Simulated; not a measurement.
# AlH₄ (doublet): wave-function methods side by side at distance H2–H3 = 1.046 Å, 6-31G, part 2 of 2

Gaussian basis; 6-31G, core rule «outside noble gas», up to 5 orbitals frozen. The steps go on from the part before.

## (14) CASSCF and MRCISD+Q, 7 electrons in 8 orbitals

in.yaml

```yaml
crystal:
  periodic: [false, false, false]
  atoms:
    - {symbol: Al, position_ang: [-0.050788, 0.000274, -0.132420]}
    - {symbol: H, position_ang: [0.457801, 0.001929, 1.986120]}
    - {symbol: H, position_ang: [-0.587328, -0.012685, 1.946019]}
    - {symbol: H, position_ang: [0.742380, 1.383437, -0.188449]}
    - {symbol: H, position_ang: [0.746691, -1.380002, -0.198942]}
basis:
  gaussian: {orbitals: 6-31G}
magnetization: {spin_polarized: false, initial_magnetization: 1}
correlation: {method: fic_mrcisd_q, electrons: outside_noble_gas, active_space: {window: {electrons: 7, orbitals: 8}, shells: [{species: Al, l: s, shell: 3}, {species: Al, l: p, shell: 3}, {species: H, l: s, shell: 1}]}}
```

Started as:

```console
$ dft run in.yaml --threads 1 --pin off --events-out ev --progress --plain --max-ram 2393MiB
```

The log of the run, shortened:

```text
Functional definition: HF
  name "HF"
  cite "Fock, Z. Phys. 61, 126 (1930) doi:10.1007/BF01340294"
  parent pbe
[...]
465 factors; integrals over basis functions are off by at most 1.3e-7 eV
[...]
mean field -6641.52399496 eV, -244.0715050281 hartree, gradient 4.6e-6 eV, S^2 0.750000; 0 other end points of the search recorded, 0 dependent functions left out
reference -6641.52399496 eV, -244.0715050281 hartree; 9, 8 occupied and 12, 13 virtual orbitals, 465 factors
state -6643.28297069 eV, -244.1361461938 hartree
contracted CI cycle   1: correlation 0.00000000 eV, 0.0000000000 hartree, residual 4.12e0 eV
contracted CI cycle   2: correlation -0.38049236 eV, -0.0139828364 hartree, residual 1.08e0 eV
contracted CI cycle   3: correlation -0.40469480 eV, -0.0148722596 hartree, residual 2.74e-1 eV
contracted CI cycle   4: correlation -0.40609826 eV, -0.0149238356 hartree, residual 7.51e-2 eV
contracted CI cycle   5: correlation -0.40620373 eV, -0.0149277118 hartree, residual 1.75e-2 eV
contracted CI cycle   6: correlation -0.40621039 eV, -0.0149279563 hartree, residual 4.89e-3 eV
contracted CI cycle   7: correlation -0.40621090 eV, -0.0149279751 hartree, residual 1.32e-3 eV
state -6643.28297069 eV, -244.1361461938 hartree; corrected -6643.69396430 eV, -244.1512499307 hartree
Total energy: -6643.69396430 eV, -244.1512499307 hartree
Checks for a lower state left out: starts, orbital_swaps
```

Run time: 2.6 s. Hardware: 1 thread of Arm Neoverse V1, shared host; peak memory 0.26 GiB.

From the report: 3,920 determinants; active occupations 1.98, 1.97, 1.94, 1.00, 0.06, 0.03, 0.02, 0.01.

## (15) CASSCF and NEVPT2, 7 electrons in 8 orbitals

in.yaml, as its differences from that of step 14:

```diff
@@ -11,2 +11,2 @@
 magnetization: {spin_polarized: false, initial_magnetization: 1}
-correlation: {method: fic_mrcisd_q, electrons: outside_noble_gas, active_space: {window: {electrons: 7, orbitals: 8}, shells: [{species: Al, l: s, shell: 3}, {species: Al, l: p, shell: 3}, {species: H, l: s, shell: 1}]}}
+correlation: {method: sc_nevpt2, electrons: outside_noble_gas, active_space: {window: {electrons: 7, orbitals: 8}, shells: [{species: Al, l: s, shell: 3}, {species: Al, l: p, shell: 3}, {species: H, l: s, shell: 1}]}}
```

Same command.

The log of the run:

```text
Functional definition: HF
  name "HF"
  cite "Fock, Z. Phys. 61, 126 (1930) doi:10.1007/BF01340294"
  parent pbe
  exchange = exact_x
  correlation = 0
465 factors; integrals over basis functions are off by at most 1.3e-7 eV
mean field evaluation 1: about -6640.9388 eV, gradient 7.7e0 eV
mean field evaluation 2: about -6640.9418 eV, gradient 7.7e0 eV
mean field evaluation 4: about -6641.5209 eV, gradient 3.7e-1 eV
mean field evaluation 8: about -6641.5240 eV, gradient 4.9e-4 eV
mean field -6641.52399496 eV, -244.0715050281 hartree, gradient 4.6e-6 eV, S^2 0.750000; 0 other end points of the search recorded, 0 dependent functions left out
reference -6641.52399496 eV, -244.0715050281 hartree; 9, 8 occupied and 12, 13 virtual orbitals, 465 factors
state -6643.28297069 eV, -244.1361461938 hartree
state -6643.28297069 eV, -244.1361461938 hartree; corrected -6643.56657675 eV, -244.1465685244 hartree
Total energy: -6643.56657675 eV, -244.1465685244 hartree
Checks for a lower state left out: starts, orbital_swaps
```

It took 1.7 s on 1 thread of Arm Neoverse V1, shared host.

From the report: 3,920 determinants; active occupations 1.98, 1.97, 1.94, 1.00, 0.06, 0.03, 0.02, 0.01.

## (16) Full CI

in.yaml, as its differences from that of step 15:

```diff
@@ -11,2 +11,2 @@
 magnetization: {spin_polarized: false, initial_magnetization: 1}
-correlation: {method: sc_nevpt2, electrons: outside_noble_gas, active_space: {window: {electrons: 7, orbitals: 8}, shells: [{species: Al, l: s, shell: 3}, {species: Al, l: p, shell: 3}, {species: H, l: s, shell: 1}]}}
+correlation: {method: fci, electrons: outside_noble_gas}
```

The command is unchanged.

The log of the run:

```text
Functional definition: HF
  name "HF"
  cite "Fock, Z. Phys. 61, 126 (1930) doi:10.1007/BF01340294"
  parent pbe
  exchange = exact_x
  correlation = 0
465 factors; integrals over basis functions are off by at most 1.3e-7 eV
mean field evaluation 1: about -6640.9388 eV, gradient 7.7e0 eV
mean field evaluation 2: about -6640.9418 eV, gradient 7.7e0 eV
mean field evaluation 4: about -6641.5209 eV, gradient 3.7e-1 eV
mean field evaluation 8: about -6641.5240 eV, gradient 4.9e-4 eV
mean field -6641.52399496 eV, -244.0715050281 hartree, gradient 4.6e-6 eV, S^2 0.750000; 0 other end points of the search recorded, 0 dependent functions left out
mean field evaluation 16: about -6641.5408 eV, gradient 2.9e-1 eV
5 core orbitals not correlated: weight in the atoms' cores, before any rotation towards them, 1.000 or more for the frozen orbitals, at most 0.000 for the correlated occupied ones
reference -6641.52399496 eV, -244.0715050281 hartree; 4, 3 occupied and 12, 13 virtual orbitals, 465 factors
state -6643.70326142 eV, -244.1515915932 hartree
Total energy: -6643.70326142 eV, -244.1515915932 hartree
```

Wall time 5 s (1 thread of Arm Neoverse V1, shared host).

From the report: 1,019,200 determinants, symmetry A.

## (17) Natural occupations

Natural occupations of the FCI state about the gap (report; correlated orbitals 1 to 10): 1.968, 1.959, 1.940, 0.994, 0.056, 0.029, 0.023, 0.013, 0.005, 0.005. The count of effectively unpaired electrons, Σ n²(2 − n)², is 1.04; a single determinant of this spin has 1.

## (18) The ladder

The yardstick is full CI for this spin, exact in this basis with these frozen cores. Rows without a time come out of other runs: HF, MP2 and CCSD of CCSD(T), CCSDT of CCSDT(Q), CASSCF and MRCISD of the multireference runs.

Differences are taken before rounding.

| method | energy from the lowest RHF (kcal/mol) | from FCI (kcal/mol) | time |
| --- | --- | --- | --- |
| RHF | 0.00 | +50.26 |  |
| UHF | -0.48 | +49.78 |  |
| RMP2 | -33.53 | +16.73 |  |
| UMP2 | -33.55 | +16.71 |  |
| CISD | -47.65 | +2.61 | 0.24 s |
| RCCSD | -49.49 | +0.77 |  |
| UCCSD | -49.49 | +0.77 |  |
| RCCSD(T) | -49.99 | +0.27 | 0.27 s |
| UCCSD(T) | -49.99 | +0.27 | 0.27 s |
| BCCD(T) | -49.99 | +0.27 | 0.33 s |
| RCCSDT | -50.24 | +0.01 |  |
| UCCSDT | -50.25 | +0.01 |  |
| CISDTQ | -50.21 | +0.05 | 1.3 s |
| RCCSDT(Q) | -50.25 | 0.00 | 0.87 s |
| UCCSDT(Q) | -50.26 | 0.00 | 0.84 s |
| RCCSDTQ | -50.26 | 0.00 | 8.5 s |
| UCCSDTQ | -50.26 | 0.00 | 8 s |
| CASSCF pair | -17.48 | +32.78 |  |
| NEVPT2 pair | -39.05 | +11.21 | 0.24 s |
| CASSCF valence | -40.57 | +9.69 |  |
| NEVPT2 valence | -47.11 | +3.15 | 1.7 s |
| MRCISD valence | -49.93 | +0.32 |  |
| MRCISD+Q valence | -50.04 | +0.21 | 2.6 s |
| FCI | -50.26 | 0 | 5 s |

Among the levels timed on like hardware and quicker than the yardstick, those that no quicker one beats, quickest first: CISD (0.24 s, +2.61 kcal/mol); UCCSD(T) (0.27 s, +0.27 kcal/mol); BCCD(T) (0.33 s, +0.27 kcal/mol); UCCSDT(Q) (0.84 s, 0.00 kcal/mol). Runs this short are mostly start-up, so their order is noise.

Not comparable, so not listed: CASSCF and MRCISD+Q, 3 electrons in 3 orbitals (they don't share determinant, frozen orbitals or solution with the rows shown, or repeat one).

## (19) Summary of results

The summary covers parts 1 to 2.

| quantity | value |
| --- | --- |
| FCI below the RHF energy | -2.1794 eV |
| RMP2 from FCI | +16.73 kcal/mol |
| UMP2 from FCI | +16.71 kcal/mol |
| RCCSD from FCI | +0.77 kcal/mol |
| RCCSD(T) from FCI | +0.27 kcal/mol |
| UCCSD(T) from FCI | +0.27 kcal/mol |
| RCCSDT(Q) from FCI | 0.00 kcal/mol |
| UCCSDT(Q) from FCI | 0.00 kcal/mol |
| NEVPT2 pair from FCI | +11.21 kcal/mol |
| NEVPT2 valence from FCI | +3.15 kcal/mol |
| MRCISD+Q valence from FCI | +0.21 kcal/mol |
| levels within 1 kcal/mol (43 meV) | RCCSD, UCCSD, RCCSD(T), UCCSD(T), BCCD(T), RCCSDT, UCCSDT, CISDTQ, RCCSDT(Q), UCCSDT(Q), RCCSDTQ, UCCSDTQ, MRCISD valence, MRCISD+Q valence |
| T1 diagnostic | 0.015 |
| effectively unpaired electrons | 1.04 |

**Reading.** RCCSD(T) misses by +0.27 kcal/mol, 0.5 % of the correlation energy. One determinant dominates. Of the multireference levels listed MRCISD+Q valence comes nearest in total energy (+0.21 kcal/mol), which doesn't show that its space is the better one. These misses are within one basis, not against nature; the frozen cores of restricted and unrestricted runs differ, which can shift their rows.
